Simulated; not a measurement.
Task: Ta (bcc (W type), space group No. 229) is relaxed with PBEsol (plane waves, PAW). What lattice parameters of the conventional cell result?

Result: a = 3.281 Å.

Measured, for comparison: a (Å) 3.299 [static lattice; 0 K; as given in Daniel Mejia-Rodriguez, S. B. Trickey, Physical review. B. (2018), arXiv:1807.09216] against 3.281. The calculation is for a static lattice.

Space group Im-3m (bcc (W type)). The cell was relaxed with PBEsol under the symmetry of its start. The run is not spin-polarised. Scalar-relativistic: spin–orbit coupling is off unless named, which matters more the heavier the elements.

Potentials: the later of the program's two PAW sets.
